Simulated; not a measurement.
# BH₄ (doublet): the correlation ladder at distance H1–H2 along a hydrogen transfer = 0.988 Å, cc-pVDZ, part 2 of 2

Gaussian basis; cc-pVDZ, core rule «outside noble gas», up to 1 orbitals frozen. Earlier steps stand in the parts before.

## Step 13: CASSCF and MRCISD+Q, 7 electrons in 8 orbitals

in.yaml reads:

```yaml
crystal:
  periodic: [false, false, false]
  atoms:
    - {symbol: H, position_ang: [-2.280274, 0.000000, 0.000000]}
    - {symbol: H, position_ang: [-1.292274, 0.000000, 0.000000]}
    - {symbol: B, position_ang: [0.200726, 0.000000, 0.000000]}
    - {symbol: H, position_ang: [0.709799, 0.000000, 1.077008]}
    - {symbol: H, position_ang: [0.709799, 0.000000, -1.077008]}
basis:
  gaussian: {orbitals: cc-pVDZ}
magnetization: {spin_polarized: false, initial_magnetization: 1}
correlation: {method: fic_mrcisd_q, electrons: outside_noble_gas, active_space: {window: {electrons: 7, orbitals: 8}, shells: [{species: B, l: s, shell: 2}, {species: B, l: p, shell: 2}, {species: H, l: s, shell: 1}]}}
```

On the command line:

```
> dft run in.yaml --threads 1 --pin off --events-out ev --progress --plain --max-ram 4096MiB --backend cpu
```

The log of the run, shortened:

```text
Functional definition: HF
  name "HF"
  cite "Fock, Z. Phys. 61, 126 (1930) doi:10.1007/BF01340294"
  parent pbe
[...]
596 factors; integrals over basis functions are off by at most 2.5e-7 eV
[...]
mean field -730.47351433 eV, -26.8444065188 hartree, gradient 9.5e-7 eV, S^2 0.750000; 0 other end points of the search recorded, 0 dependent functions left out
reference -730.47351433 eV, -26.8444065188 hartree; 5, 4 occupied and 29, 30 virtual orbitals, 596 factors
state -732.15888112 eV, -26.9063426062 hartree
contracted CI cycle   1: correlation 0.00000000 eV, 0.0000000000 hartree, residual 1.17e1 eV
contracted CI cycle   2: correlation -1.97921625 eV, -0.0727348555 hartree, residual 2.55e0 eV
contracted CI cycle   3: correlation -2.07143533 eV, -0.0761238442 hartree, residual 5.35e-1 eV
contracted CI cycle   4: correlation -2.07546128 eV, -0.0762717953 hartree, residual 1.23e-1 eV
contracted CI cycle   5: correlation -2.07566291 eV, -0.0762792050 hartree, residual 2.76e-2 eV
contracted CI cycle   6: correlation -2.07567286 eV, -0.0762795707 hartree, residual 6.19e-3 eV
contracted CI cycle   7: correlation -2.07567335 eV, -0.0762795888 hartree, residual 1.36e-3 eV
contracted CI cycle   8: correlation -2.07567338 eV, -0.0762795897 hartree, residual 3.23e-4 eV
state -732.15888112 eV, -26.9063426062 hartree; corrected -734.31251281 eV, -26.9854871108 hartree
Total energy: -734.31251281 eV, -26.9854871108 hartree
Checks for a lower state left out: starts, orbital_swaps
```

Run time: 3 s. Hardware: 1 thread of AMD EPYC 7R13, shared host.

From the report: 990 determinants; active occupations 1.98, 1.98, 1.97, 1.00, 0.03, 0.02, 0.02, 0.01.

## Step 14: CASSCF and NEVPT2, 7 electrons in 8 orbitals

Changes to in.yaml since step 13:

```diff
@@ -11,2 +11,2 @@
 magnetization: {spin_polarized: false, initial_magnetization: 1}
-correlation: {method: fic_mrcisd_q, electrons: outside_noble_gas, active_space: {window: {electrons: 7, orbitals: 8}, shells: [{species: B, l: s, shell: 2}, {species: B, l: p, shell: 2}, {species: H, l: s, shell: 1}]}}
+correlation: {method: sc_nevpt2, electrons: outside_noble_gas, active_space: {window: {electrons: 7, orbitals: 8}, shells: [{species: B, l: s, shell: 2}, {species: B, l: p, shell: 2}, {species: H, l: s, shell: 1}]}}
```

Same command.

The log of the run:

```text
Functional definition: HF
  name "HF"
  cite "Fock, Z. Phys. 61, 126 (1930) doi:10.1007/BF01340294"
  parent pbe
  exchange = exact_x
  correlation = 0
596 factors; integrals over basis functions are off by at most 2.5e-7 eV
mean field evaluation 1: about -729.8307 eV, gradient 9.5e0 eV
mean field evaluation 2: about -729.8304 eV, gradient 9.5e0 eV
mean field evaluation 4: about -730.4629 eV, gradient 7.7e-1 eV
mean field evaluation 8: about -730.4735 eV, gradient 4.4e-6 eV
mean field -730.47351433 eV, -26.8444065188 hartree, gradient 9.5e-7 eV, S^2 0.750000; 0 other end points of the search recorded, 0 dependent functions left out
reference -730.47351433 eV, -26.8444065188 hartree; 5, 4 occupied and 29, 30 virtual orbitals, 596 factors
state -732.15888112 eV, -26.9063426062 hartree
state -732.15888112 eV, -26.9063426062 hartree; corrected -733.71207198 eV, -26.9634213175 hartree
Total energy: -733.71207198 eV, -26.9634213175 hartree
Checks for a lower state left out: starts, orbital_swaps
```

Run time: 2.1 s. Hardware: 1 thread of AMD EPYC 7R13, shared host.

From the report: 990 determinants; active occupations 1.98, 1.98, 1.97, 1.00, 0.03, 0.02, 0.02, 0.01.

## Step 15: Full CI

Changes to in.yaml since step 14:

```diff
@@ -11,2 +11,2 @@
 magnetization: {spin_polarized: false, initial_magnetization: 1}
-correlation: {method: sc_nevpt2, electrons: outside_noble_gas, active_space: {window: {electrons: 7, orbitals: 8}, shells: [{species: B, l: s, shell: 2}, {species: B, l: p, shell: 2}, {species: H, l: s, shell: 1}]}}
+correlation: {method: fci, electrons: outside_noble_gas}
```

On the command line:

```
> dft run in.yaml --threads 2 --pin off --events-out ev --progress --plain --max-ram 24576MiB --backend cuda --devices 0, --max-vram 18GiB
```

The log of the run:

```text
Functional definition: HF
  name "HF"
  cite "Fock, Z. Phys. 61, 126 (1930) doi:10.1007/BF01340294"
  parent pbe
  exchange = exact_x
  correlation = 0
596 factors; integrals over basis functions are off by at most 2.5e-7 eV
mean field evaluation 1: about -729.8307 eV, gradient 9.5e0 eV
mean field evaluation 2: about -729.8304 eV, gradient 9.5e0 eV
mean field evaluation 4: about -730.4629 eV, gradient 7.7e-1 eV
mean field evaluation 8: about -730.4735 eV, gradient 4.4e-6 eV
mean field -730.47351433 eV, -26.8444065188 hartree, gradient 9.5e-7 eV, S^2 0.750000; 0 other end points of the search recorded, 0 dependent functions left out
mean field evaluation 16: about -730.7015 eV, gradient 1.1e0 eV
1 core orbitals not correlated: weight in the atoms' cores, before any rotation towards them, 1.000 or more for the frozen orbitals, at most 0.000 for the correlated occupied ones
reference -730.47351433 eV, -26.8444065188 hartree; 4, 3 occupied and 29, 30 virtual orbitals, 596 factors
state -734.32077486 eV, -26.9857907357 hartree
Total energy: -734.32077486 eV, -26.9857907357 hartree
```

Run time: 15 s. Hardware: 1 × H100 (card shared with other runs) with 2 threads of AMD EPYC 7R13, shared host; peak host memory 0.85 GiB.

From the report: 55,991,320 determinants, symmetry A1.

## Step 16: Natural occupations

Natural occupations of the FCI state about the gap (report; correlated orbitals 1 to 10): 1.959, 1.957, 1.948, 0.992, 0.031, 0.020, 0.018, 0.017, 0.009, 0.009. The count of effectively unpaired electrons, Σ n²(2 − n)², is 1.03; a single determinant of this spin has 1.

## Step 17: Misses and costs

The yardstick is full CI for this spin, exact in this basis with these frozen cores. Rows without a time come out of other runs: HF, MP2 and CCSD of CCSD(T), CCSDT of CCSDT(Q), CASSCF and MRCISD of the multireference runs.

Differences are taken before rounding.

```
          method  energy from the lowest RHF (meV)  from FCI (meV)         time
             RHF                               0.0         +3847.3             
             UHF                            -256.4         +3590.9             
            RMP2                           -3004.5          +842.8             
            UMP2                           -2974.9          +872.4             
            CISD                           -3620.9          +226.4       0.64 s
           RCCSD                           -3769.7           +77.5             
           UCCSD                           -3774.2           +73.1             
        RCCSD(T)                           -3830.5           +16.7       0.76 s
        UCCSD(T)                           -3830.1           +17.2       0.76 s
         BCCD(T)                           -3830.2           +17.1       0.92 s
          RCCSDT                           -3845.2            +2.0             
          UCCSDT                           -3845.4            +1.8             
       RCCSDT(Q)                           -3846.8            +0.4          5 s
       UCCSDT(Q)                           -3847.0            +0.3        4.6 s
         RCCSDTQ                           -3847.2            +0.1  8.5 s (GPU)
         UCCSDTQ                           -3847.3             0.0  9.5 s (GPU)
     CASSCF pair                            -705.9         +3141.4             
     NEVPT2 pair                           -3079.5          +767.8       0.24 s
     MRCISD pair                           -3685.6          +161.7             
   MRCISD+Q pair                           -3853.2            -6.0       0.42 s
  CASSCF valence                           -1685.4         +2161.9             
  NEVPT2 valence                           -3238.6          +608.7        2.1 s
  MRCISD valence                           -3761.0           +86.2             
MRCISD+Q valence                           -3839.0            +8.3          3 s
             FCI                           -3847.3               0   15 s (GPU)
```

Some runs used a GPU and others CPU threads alone; cost is compared among the CPU runs only.

Among the levels timed on like hardware, those that no quicker one beats, quickest first: NEVPT2 pair (0.24 s, +767.8 meV); MRCISD+Q pair (0.42 s, -6.0 meV); UCCSDT(Q) (4.6 s, +0.3 meV).

## Step 18: What came out

This closing draws on all 2 parts.

| quantity | value |
| --- | --- |
| FCI below the RHF energy | -3.8473 eV |
| RMP2 from FCI | +842.8 meV |
| UMP2 from FCI | +872.4 meV |
| RCCSD from FCI | +77.5 meV |
| RCCSD(T) from FCI | +16.7 meV |
| UCCSD(T) from FCI | +17.2 meV |
| RCCSDT(Q) from FCI | +0.4 meV |
| UCCSDT(Q) from FCI | +0.3 meV |
| NEVPT2 pair from FCI | +767.8 meV |
| MRCISD+Q pair from FCI | -6.0 meV |
| NEVPT2 valence from FCI | +608.7 meV |
| levels within 1 kcal/mol (43 meV) | RCCSD(T), UCCSD(T), BCCD(T), RCCSDT, UCCSDT, RCCSDT(Q), UCCSDT(Q), RCCSDTQ, UCCSDTQ, MRCISD+Q pair, MRCISD+Q valence |
| T1 diagnostic | 0.023 |
| effectively unpaired electrons | 1.03 |

What this shows: RCCSD(T) lands +16.7 meV from the yardstick (0.4 % of the correlation energy). MRCISD+Q pair falls below full CI: the +Q correction isn't variational, and the cores differ from full CI's. One determinant dominates. Of the multireference levels listed MRCISD+Q pair comes nearest in total energy (-6.0 meV), which doesn't show that its space is the better one. These misses are within one basis, not against nature; the frozen cores of restricted and unrestricted runs differ, which can shift their rows.

UCCSDT(Q) reaches 0.3 meV from the reference in 4.6 s; the quickest level in the cost chart, NEVPT2 pair, takes 0.24 s and misses by 767.8 meV.
